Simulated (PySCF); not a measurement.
# AlH3S (SMILES [AlH2][SH]) at PBE0/STO-6G

What is the vertical singlet–triplet gap of AlH3S at PBE0/STO-6G? 

The calculation is run with PySCF 2.14.0.

13 further runs of the same task are left out: 1 that didn't finish, 12 set aside as unsound or not needed.

## 1. Starting point

AlH3S: 5 atoms, total charge 0, spin state singlet. As SMILES, `[AlH2][SH]`. The shape is that of a PBE0-D4/def2-TZVP optimisation.

Bond lengths: Al1–S2 2.181 Å, Al1–H3 1.579 Å, Al1–H4 1.581 Å, S2–H5 1.344 Å. Angles: Al1–S2–H5 93.7°, S2–Al1–H3 116.5°, S2–Al1–H4 118.9°, H3–Al1–H4 124.6°.

## 2. The energy at PBE0/STO-6G

Contents of run.py:

```python
# [AlH2][SH]
from pyscf import gto, dft

mol = gto.M(
    atom=[
    ('Al', (-0.616100, -0.064200, -0.181700)),
    ('S', (1.129100, -0.343100, 1.096600)),
    ('H', (-1.981700, -0.650100, 0.351100)),
    ('H', (-0.441100, 0.696000, -1.556400)),
    ('H', (1.959700, 0.287800, 0.249000)),
],
    max_memory=1860,
    spin=0,
    verbose=4,
    basis='sto-6g',
)

calc0 = dft.RKS(mol)
calc0.xc = 'pbe0'
calc0.grids.level = 5
calc0.conv_tol = 1e-10
calc0.kernel()
if not calc0.converged:
    calc0 = calc0.newton().run(calc0.mo_coeff, calc0.mo_occ)

energy = calc0.e_tot
print(f'total energy: {energy:.8f} hartree')
```

Command:

```
OMP_NUM_THREADS=1 python run.py
```

The log of the run:

```text
PySCF version 2.14.0

[INPUT] num. atoms = 5
[INPUT] num. electrons = 32
[INPUT] charge = 0
[INPUT] spin (= nelec alpha-beta = 2S) = 0
[INPUT] symmetry False subgroup None
[INPUT] Mole.unit = angstrom
[INPUT] Symbol           X                Y                Z      unit          X                Y                Z       unit  Magmom
[INPUT]  1 Al    -0.616100000000  -0.064200000000  -0.181700000000 AA   -1.164260265345  -0.121320417197  -0.343363236833 Bohr   0.0
[INPUT]  2 S      1.129100000000  -0.343100000000   1.096600000000 AA    2.133689767246  -0.648365033338   2.072273668198 Bohr   0.0
[INPUT]  3 H     -1.981700000000  -0.650100000000   0.351100000000 AA   -3.744870261051  -1.228510953580   0.663482842335 Bohr   0.0
[INPUT]  4 H     -0.441100000000   0.696000000000  -1.556400000000 AA   -0.833558193546   1.315249382697  -2.941169740273 Bohr   0.0
[INPUT]  5 H      1.959700000000   0.287800000000   0.249000000000 AA    3.703296286310   0.543863178650   0.470541805017 Bohr   0.0

nuclear repulsion = 73.814899766336
number of shells = 13
number of NR pGTOs = 126
number of NR cGTOs = 21
basis = sto-6g
ecp = {}

******** <class 'pyscf.dft.rks.RKS'> ********
method = RKS
initial guess = minao
damping factor = 0
level_shift factor = 0
DIIS = <class 'pyscf.scf.diis.CDIIS'>
diis_start_cycle = 1
diis_space = 8
diis_damp = 0
SCF conv_tol = 1e-10
SCF conv_tol_grad = None
SCF max_cycles = 50
direct_scf = True
direct_scf_tol = 1e-13
XC library pyscf.dft.libxc version 7.0.0
    S. Lehtola, C. Steigemann, M. J.T. Oliveira, and M. A.L. Marques.,  SoftwareX 7, 1–5 (2018)
XC functionals = pbe0
radial grids:
    Treutler-Ahlrichs [JCP 102, 346 (1995); DOI:10.1063/1.469408] (M4) radial grids

becke partition: Becke, JCP 88, 2547 (1988); DOI:10.1063/1.454033
pruning grids: <function nwchem_prune>
grids dens level: 5
symmetrized grids: False
atomic radii adjust function: <function treutler_atomic_radii_adjust>
small_rho_cutoff = 0
Set gradient conv threshold to 1e-05
Initial guess from minao.
tot grids = 156720
init E= -639.438506199432
  HOMO = -0.296503028797356  LUMO = 0.0629353522267577  gap/eV = 9.78082
cycle= 1 E= -639.785352734001  delta_E= -0.347  |g|= 0.334  |ddm|=  2.4
  HOMO = -0.0697107935247938  LUMO = 0.118063054884877  gap/eV = 5.10959
cycle= 2 E= -639.774372815781  delta_E= 0.011  |g|= 0.382  |ddm|= 1.36
  HOMO = -0.138450673222061  LUMO = 0.158859330358322  gap/eV = 8.09022
cycle= 3 E= -639.836742022199  delta_E= -0.0624  |g|= 0.0209  |ddm|= 0.758
  HOMO = -0.12992894589511  LUMO = 0.156280722792224  gap/eV = 7.78816
cycle= 4 E= -639.837042562354  delta_E= -0.000301  |g|= 0.00228  |ddm|= 0.0679
  HOMO = -0.131481183818146  LUMO = 0.156626216448536  gap/eV = 7.83980
cycle= 5 E= -639.837046653258  delta_E= -4.09e-06  |g|= 0.000381  |ddm|= 0.00781
  HOMO = -0.131332613846472  LUMO = 0.156730600981756  gap/eV = 7.83860
cycle= 6 E= -639.837046732139  delta_E= -7.89e-08  |g|= 9.51e-05  |ddm|= 0.001
  HOMO = -0.131330622005027  LUMO = 0.156706510525017  gap/eV = 7.83789
cycle= 7 E= -639.837046736619  delta_E= -4.48e-09  |g|= 1.73e-05  |ddm|= 0.000223
  HOMO = -0.131322386539612  LUMO = 0.15670492027845  gap/eV = 7.83762
cycle= 8 E= -639.837046736797  delta_E= -1.78e-10  |g|= 2.62e-06  |ddm|= 4.99e-05
  HOMO = -0.131321613306939  LUMO = 0.156704541092437  gap/eV = 7.83759
cycle= 9 E= -639.8370467368  delta_E= -3.3e-12  |g|= 3.66e-07  |ddm|= 8.19e-06
  HOMO = -0.131321807553306  LUMO = 0.156704683898934  gap/eV = 7.83760
Extra cycle  E= -639.837046736802  delta_E= -2.27e-12  |g|= 2.71e-07  |ddm|= 1.26e-06
converged SCF energy = -639.837046736802
total energy: -639.83704674 hartree
```

It took 6.6 s on 1 thread of AMD EPYC 7R43 (Zen 3), shared host; peak memory 0.2 GiB.

## 3. The triplet, same level

Contents of input.xyz:

```xyz
5
AlH3S
Al    -0.616100    -0.064200    -0.181700
S      1.129100    -0.343100     1.096600
H     -1.981700    -0.650100     0.351100
H     -0.441100     0.696000    -1.556400
H      1.959700     0.287800     0.249000
```

Contents of run.py:

```python
from pyscf import gto, dft

molecule = gto.M(
    atom='input.xyz',
    spin=2,
    verbose=3,
    max_memory=1860,
    basis='sto-6g',
)

mf = dft.UKS(molecule)
mf.xc = 'pbe0'
mf.grids.level = 5
mf.conv_tol = 1e-10
mf.kernel()
if not mf.converged:
    mf = mf.newton().run(mf.mo_coeff, mf.mo_occ)

e_tot = mf.e_tot
print('Final energy', e_tot)
```

Command:

```
OMP_NUM_THREADS=1 python run.py
```

The log of the run:

```text
WARN: HOMO 0.0629353522267571 >= LUMO -0.296503028797356

WARN: HOMO 0.126055231455465 >= LUMO -0.108852165269052

WARN: HOMO 0.107982410207185 >= LUMO -0.0896935588736391

WARN: HOMO 0.113935294581135 >= LUMO -0.10058618558106

WARN: HOMO 0.119247596546222 >= LUMO -0.118848907889253

WARN: HOMO 0.124127258865329 >= LUMO -0.13324890440122

WARN: HOMO 0.124765882822657 >= LUMO -0.134533910324476

WARN: HOMO 0.124786272072579 >= LUMO -0.134720438186412

WARN: HOMO 0.124776101168811 >= LUMO -0.134634964557318

WARN: HOMO 0.124781624791548 >= LUMO -0.134631757434076

WARN: HOMO 0.124764641703302 >= LUMO -0.134650019857174

WARN: HOMO 0.12476436749133 >= LUMO -0.134646741046848

WARN: HOMO 0.124764197076887 >= LUMO -0.134646849491984

WARN: HOMO 0.12476437786978 >= LUMO -0.13464684173973

WARN: HOMO 0.12476444141543 >= LUMO -0.134646882236174

WARN: HOMO 0.124764431655049 >= LUMO -0.134646882958455

converged SCF energy = -639.575338313885  <S^2> = 2.0090902  2S+1 = 3.006054
Final energy -639.5753383138853
```

Wall time 12 s (1 thread of AMD EPYC 7R43 (Zen 3), shared host); peak memory 0.21 GiB.

## 4. Summary of results

Level: PBE0/STO-6G.

| quantity | value |
| --- | --- |
| singlet: total energy | -639.83705 Eh |
| singlet: dipole moment | 1.14 D |
| singlet: HOMO energy | -3.57 eV |
| singlet: LUMO energy | 4.26 eV |
| singlet: HOMO–LUMO gap | 7.84 eV |
| triplet: total energy | -639.57534 Eh |
| triplet: dipole moment | 5.73 D |
| triplet: ⟨S²⟩ | 2.009 |
| vertical energy of the triplet above the singlet | 7.121 eV |

**Reading.** At this shape the triplet lies 7.12 eV (687 kJ/mol) above the singlet. In a minimal basis such a difference can be off by several eV, whatever the method. Mulliken charges (singlet) run from -0.23 on H4 to +0.67 on Al1; they depend strongly on the basis. Mulliken charges (triplet) run from -0.27 on H3 to +0.26 on S2; they depend strongly on the basis.
